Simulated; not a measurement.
**CH₅AlS (SMILES C[S][AlH2]): single points off equilibrium**

How do the functionals fare away from a minimum? The structure is a structure displaced at random from a GFN2-xTB minimum.

Computed with an electronic-structure code, Gaussian basis. Level: single points in def2-TZVPP.

Cores are frozen in the correlated methods.

## (1) The system as given

SMILES `C[S][AlH2]`, 8 atoms, charge 0, spin multiplicity 1.

Atoms are counted from 1 here; the program's logs count them from 0.

Bond lengths: C1–S2 1.931 Å, C1–H4 1.108 Å, C1–H5 1.135 Å, C1–H6 1.097 Å, S2–Al3 2.291 Å, Al3–H7 1.670 Å, Al3–H8 1.588 Å. Angles: S2–C1–H4 110.8°, S2–C1–H5 108.9°, S2–C1–H6 102.7°, H4–C1–H5 112.3°, H4–C1–H6 112.4°, H5–C1–H6 109.3°, C1–S2–Al3 100.1°, S2–Al3–H7 119.2°, S2–Al3–H8 123.2°, H7–Al3–H8 117.2°.

As a file:

```
C    -0.80430    1.04060   -0.53020
S    -0.47610    0.33540    1.23720
Al    1.00010   -1.34290    0.73290
H    -1.24680    0.26550   -1.18630
H     0.16700    1.45460   -0.94610
H    -1.49630    1.86890   -0.33490
H     2.62360   -0.98140    0.58670
H     0.54350   -2.80750    0.32280
```

## (2) CCSD(T)/def2-TZVPP

run/in.yaml

```yaml
crystal:
  periodic: [false, false, false]
  atoms:
    - {symbol: C, position_ang: [-0.804300, 1.040600, -0.530200]}
    - {symbol: S, position_ang: [-0.476100, 0.335400, 1.237200]}
    - {symbol: Al, position_ang: [1.000100, -1.342900, 0.732900]}
    - {symbol: H, position_ang: [-1.246800, 0.265500, -1.186300]}
    - {symbol: H, position_ang: [0.167000, 1.454600, -0.946100]}
    - {symbol: H, position_ang: [-1.496300, 1.868900, -0.334900]}
    - {symbol: H, position_ang: [2.623600, -0.981400, 0.586700]}
    - {symbol: H, position_ang: [0.543500, -2.807500, 0.322800]}
basis:
  gaussian: {orbitals: def2-TZVPP}
correlation: {method: ccsd_t}
output: {forces: true}
```

The command line of these runs was not kept.

Standard output (excerpt; [...] marks lines left out):

```text
Functional definition: HF
  name "HF"
  cite "Fock, Z. Phys. 61, 126 (1930) doi:10.1007/BF01340294"
  parent pbe
[...]
1064 factors; integrals over basis functions are off by at most 1.1e-3 eV
[...]
mean field -18510.99543384 eV, -680.2665349903 hartree, gradient 3.0e-6 eV, S^2 0.000000; 0 other end points of the search recorded, 0 dependent functions left out
11 core orbitals not correlated: weight in the atoms' cores, before any rotation towards them, 1.000 or more for the frozen orbitals, at most 0.000 for the correlated occupied ones
reference -18510.99543384 eV, -680.2665349903 hartree; 9, 9 occupied and 165, 165 virtual orbitals, 1064 factors
second order -11.88694648 eV of doubles, -0.00000000 eV of singles
cycle   1  -12.67459426 eV  change   -7.9e-1 eV  update   8.1e-2
[...]
cycle  11  -13.12101040 eV  change   -1.2e-6 eV  update   3.8e-6
perturbative correction -0.53874860 eV, -0.0197986457 hartree
[...]
Total energy: -18524.65519284 eV, -680.7685218745 hartree
Atom 0 at    -0.804300     1.040600    -0.530200 Å, force     1.157150    -0.131687     0.510251 eV/Å
Atom 1 at    -0.476100     0.335400     1.237200 Å, force     0.305577    -0.346231    -1.107452 eV/Å
Atom 2 at     1.000100    -1.342900     0.732900 Å, force     0.464264     0.846055    -0.310822 eV/Å
Atom 3 at    -1.246800     0.265500    -1.186300 Å, force     0.240897     0.571619     0.384870 eV/Å
Atom 4 at     0.167000     1.454600    -0.946100 Å, force    -1.238496    -0.558005     0.389762 eV/Å
Atom 5 at    -1.496300     1.868900    -0.334900 Å, force     0.131176    -0.324139    -0.230958 eV/Å
Atom 6 at     2.623600    -0.981400     0.586700 Å, force    -0.990635    -0.194897     0.196242 eV/Å
Atom 7 at     0.543500    -2.807500     0.322800 Å, force    -0.069933     0.137285     0.168106 eV/Å
Dipole moment:    -0.008463    -0.015960    -0.222923 e Å
```

Wall time 74 s (4 threads, shared host); peak memory 3.4 GiB.

## (3) PBE0-D4/def2-TZVPP

Changes to run/in.yaml since step 2:

```diff
@@ -13,3 +13,3 @@
   gaussian: {orbitals: def2-TZVPP}
-correlation: {method: ccsd_t}
-output: {forces: true}
+hamiltonian: {xc: pbe0, dispersion: d4}
+output: {forces: true, orbitals: {seedname: orbitals}}
```

The log in run was not kept; the run's report gives a total energy of -18543.644079 eV.

Run time: 2.2 s. Hardware: 4 threads, shared host; peak memory 0.39 GiB.

## (4) wB97M-V/def2-TZVPP

Changes to run/in.yaml since step 3:

```diff
@@ -13,3 +13,3 @@
   gaussian: {orbitals: def2-TZVPP}
-hamiltonian: {xc: pbe0, dispersion: d4}
-output: {forces: true, orbitals: {seedname: orbitals}}
+hamiltonian: {xc: {name: wB97M-V}}
+output: {forces: true}
```

Standard output (excerpt; [...] marks lines left out):

```text
Functional definition: wB97M-V
  name "wB97M-V"
  cite "Mardirossian & Head-Gordon, J. Chem. Phys. 144, 214110 (2016) doi:10.1063/1.4952647"
  cite "Becke, J. Chem. Phys. 107, 8554 (1997) doi:10.1063/1.475007"
  cite "Vydrov & Van Voorhis, J. Chem. Phys. 133, 244103 (2010) doi:10.1063/1.3521275"
  # Of w^i u^j: cxij and so on, Table III.
[...]
  gx(w, u) = 1 - cx + cx01*u + cx10*w
  gss(w, u) = css00 + css04*u^4 + css10*w + css20*w^2 + css43*w^4*u^3
  gos(w, u) = cos00 + cos10*w + (cos20 + cos21*u)*w^2 + (cos60 + cos61*u)*w^6
[...]
      + integral(e_c_pw_mod_opposite_spin*gos(b97_w_opposite, b97_u_opposite)) + vv10(b, c)
1038 factors; their error is unknown
252 factors; integrals over basis functions are off by at most 1.2e-5 eV
[...]
mean field -18549.90379059 eV, -681.6963907279 hartree, gradient 4.9e-5 eV, S^2 0.000000; 0 other end points of the search recorded, 0 dependent functions left out
[...]
reference -18549.90384315 eV, -681.6963926592 hartree; 20, 20 occupied and 165, 165 virtual orbitals, 1038 factors
Total energy: -18549.90384315 eV, -681.6963926592 hartree
Atom 0 at    -0.804300     1.040600    -0.530200 Å, force     1.194338    -0.198496     0.643042 eV/Å
Atom 1 at    -0.476100     0.335400     1.237200 Å, force     0.334804    -0.342943    -1.307155 eV/Å
Atom 2 at     1.000100    -1.342900     0.732900 Å, force     0.465204     0.832365    -0.318411 eV/Å
Atom 3 at    -1.246800     0.265500    -1.186300 Å, force     0.264387     0.628490     0.428682 eV/Å
Atom 4 at     0.167000     1.454600    -0.946100 Å, force    -1.309170    -0.576257     0.419476 eV/Å
Atom 5 at    -1.496300     1.868900    -0.334900 Å, force     0.182463    -0.377859    -0.255884 eV/Å
Atom 6 at     2.623600    -0.981400     0.586700 Å, force    -1.084126    -0.203867     0.200481 eV/Å
Atom 7 at     0.543500    -2.807500     0.322800 Å, force    -0.047900     0.238566     0.189771 eV/Å
Dipole moment:    -0.008569    -0.017819    -0.229450 e Å
```

It took 4.5 s on 4 threads, shared host; peak memory 0.5 GiB.

## (5) r2SCAN-D4/def2-TZVPP

Changes to run/in.yaml since step 4:

```diff
@@ -13,3 +13,3 @@
   gaussian: {orbitals: def2-TZVPP}
-hamiltonian: {xc: {name: wB97M-V}}
+hamiltonian: {xc: r2scan, dispersion: d4}
 output: {forces: true}
```

Standard output (excerpt; [...] marks lines left out):

```text
Functional definition: r2SCAN
  name "r2SCAN"
  cite "Furness, Kaplan, Ning, Perdew & Sun, J. Phys. Chem. Lett. 11, 8208 (2020) doi:10.1021/acs.jpclett.0c02405"
  cite "Furness, Kaplan, Ning, Perdew & Sun, J. Phys. Chem. Lett. 11, 9248 (2020) doi:10.1021/acs.jpclett.0c03077"
  parent r2scan
[...]
1028 factors; their error is unknown
[...]
mean field -18549.63794315 eV, -681.6866210146 hartree, gradient 8.1e-6 eV, S^2 0.000000; 0 other end points of the search recorded, 0 dependent functions left out
[...]
reference -18549.63795636 eV, -681.6866215000 hartree; 20, 20 occupied and 165, 165 virtual orbitals, 1028 factors
Total energy: -18549.67076548 eV, -681.6878272130 hartree
Atom 0 at    -0.804300     1.040600    -0.530200 Å, force     1.167569    -0.144169     0.502778 eV/Å
Atom 1 at    -0.476100     0.335400     1.237200 Å, force     0.327788    -0.367803    -1.158736 eV/Å
Atom 2 at     1.000100    -1.342900     0.732900 Å, force     0.391856     0.918995    -0.267085 eV/Å
Atom 3 at    -1.246800     0.265500    -1.186300 Å, force     0.235524     0.563463     0.397602 eV/Å
Atom 4 at     0.167000     1.454600    -0.946100 Å, force    -1.235477    -0.552280     0.402150 eV/Å
Atom 5 at    -1.496300     1.868900    -0.334900 Å, force     0.137380    -0.329584    -0.212552 eV/Å
Atom 6 at     2.623600    -0.981400     0.586700 Å, force    -0.939876    -0.182287     0.185661 eV/Å
Atom 7 at     0.543500    -2.807500     0.322800 Å, force    -0.084764     0.093667     0.150182 eV/Å
Dipole moment:    -0.018184     0.000541    -0.247499 e Å
```

It took 2.2 s on 4 threads, shared host; peak memory 0.22 GiB.

## (6) PBE-D4/def2-TZVPP

Changes to run/in.yaml since step 5:

```diff
@@ -13,3 +13,3 @@
   gaussian: {orbitals: def2-TZVPP}
-hamiltonian: {xc: r2scan, dispersion: d4}
+hamiltonian: {xc: pbe, dispersion: d4}
 output: {forces: true}
```

Standard output (excerpt; [...] marks lines left out):

```text
Functional definition: PBE
  name "PBE"
  cite "Perdew, Burke & Ernzerhof, Phys. Rev. Lett. 77, 3865 (1996) doi:10.1103/PhysRevLett.77.3865"
[... 1 set-up line as earlier in the session ...]
[...]
1028 factors; their error is unknown
[...]
mean field -18541.78577779 eV, -681.3980592600 hartree, gradient 3.9e-5 eV, S^2 0.000000; 0 other end points of the search recorded, 0 dependent functions left out
[...]
reference -18541.78582261 eV, -681.3980609069 hartree; 20, 20 occupied and 165, 165 virtual orbitals, 1028 factors
Total energy: -18541.92555813 eV, -681.4031960927 hartree
Atom 0 at    -0.804300     1.040600    -0.530200 Å, force     1.197282    -0.228646     0.578104 eV/Å
Atom 1 at    -0.476100     0.335400     1.237200 Å, force     0.223696    -0.262434    -1.004447 eV/Å
Atom 2 at     1.000100    -1.342900     0.732900 Å, force     0.391705     0.891504    -0.248830 eV/Å
Atom 3 at    -1.246800     0.265500    -1.186300 Å, force     0.139925     0.398461     0.246923 eV/Å
Atom 4 at     0.167000     1.454600    -0.946100 Å, force    -1.032053    -0.459188     0.310400 eV/Å
Atom 5 at    -1.496300     1.868900    -0.334900 Å, force    -0.017438    -0.136822    -0.158597 eV/Å
Atom 6 at     2.623600    -0.981400     0.586700 Å, force    -0.775619    -0.146167     0.169788 eV/Å
Atom 7 at     0.543500    -2.807500     0.322800 Å, force    -0.127498    -0.056708     0.106657 eV/Å
Dipole moment:    -0.019889     0.004133    -0.233337 e Å
```

Wall time 1.1 s (4 threads, shared host); peak memory 0.2 GiB.

## (7) BLYP-D4/def2-TZVPP

Changes to run/in.yaml since step 6:

```diff
@@ -13,3 +13,3 @@
   gaussian: {orbitals: def2-TZVPP}
-hamiltonian: {xc: pbe, dispersion: d4}
+hamiltonian: {xc: {name: BLYP}, dispersion: d4}
 output: {forces: true}
```

The log in run was not kept; the run's report gives a total energy of -18551.535168 eV.

It took 1.1 s on 4 threads, shared host; peak memory 0.19 GiB.

## (8) wB97X-V/def2-TZVPP

Changes to run/in.yaml since step 7:

```diff
@@ -13,3 +13,3 @@
   gaussian: {orbitals: def2-TZVPP}
-hamiltonian: {xc: {name: BLYP}, dispersion: d4}
+hamiltonian: {xc: {name: wB97X-V}}
 output: {forces: true}
```

The log in run was not kept; the run's report gives a total energy of -18548.832836 eV.

Wall time 4 s (4 threads, shared host); peak memory 0.49 GiB.

## (9) Comparison

| method | RMS force component (eV/Å) | RMS error against CCSD(T) (eV/Å) | angle to CCSD(T) forces (°) | dipole (D) |
| --- | --- | --- | --- | --- |
| CCSD(T) | 0.574 | reference | reference | 1.07 |
| PBE0-D4 | 0.610 | 0.079 | 6.8 | 1.17 |
| wB97M-V | 0.622 | 0.065 | 4.2 | 1.11 |
| r2SCAN-D4 | 0.577 | 0.031 | 3.0 | 1.19 |
| PBE-D4 | 0.512 | 0.116 | 10.5 | 1.13 |
| BLYP-D4 | 0.477 | 0.129 | 9.4 | 1.08 |
| wB97X-V | 0.628 | 0.102 | 8.2 | 1.17 |

Energy less the free neutral atoms in their ground states at the same level (atoms from separate runs):

Differences are taken before rounding.

```
      method                    rung  energy less atoms (kJ/mol)  from CCSD(T) (kJ/mol)
      PBE-D4                     GGA                     -2476.2                  -72.8
     BLYP-D4                     GGA                     -2444.7                  -41.3
   r2SCAN-D4                meta-GGA                     -2470.5                  -67.1
     PBE0-D4                  hybrid                     -2449.8                  -46.4
     wB97X-V  range-separated hybrid                     -2475.0                  -71.6
     wB97M-V  range-separated hybrid                     -2471.4                  -68.1
Hartree-Fock            wavefunction                     -1834.2                 +569.2
         MP2            wavefunction                     -2408.1                   -4.8
        CCSD            wavefunction                     -2372.2                  +31.2
     CCSD(T)            wavefunction                     -2403.4                      0
```

Cost and force error (times from a shared host):

```
   method   time  RMS force error (eV/Å)
  CCSD(T)   74 s                       0
  PBE0-D4  2.2 s                   0.079
  wB97M-V  4.5 s                   0.065
r2SCAN-D4  2.2 s                   0.031
   PBE-D4  1.1 s                   0.116
  BLYP-D4  1.1 s                   0.129
  wB97X-V    4 s                   0.102
```

## (10) Outcome

| quantity | value |
| --- | --- |
| energy less free atoms, CCSD(T)/def2-TZVPP | -2403.4 kJ/mol |
| RMS force component | 0.477 to 0.628 eV/Å over the methods |
| RMS force error | PBE0-D4 0.079, wB97M-V 0.065, r2SCAN-D4 0.031, PBE-D4 0.116, BLYP-D4 0.129, wB97X-V 0.102 eV/Å |
| HOMO and LUMO, PBE0-D4 | -6.70 and -1.98 eV |
| T1 diagnostic | 0.010 |

Against CCSD(T) the functionals' energies less atoms differ by -72.8 to -41.3 kJ/mol, PBE-D4 by -72.8 kJ/mol. A larger basis would deepen the CCSD(T) value, while the functionals are nearly converged already, so the order here is not reliable. On forces the order runs from r2SCAN-D4 to BLYP-D4. Frozen-core CCSD(T) forces in triple zeta carry basis errors of their own, and this is one geometry, so small gaps rank nothing.
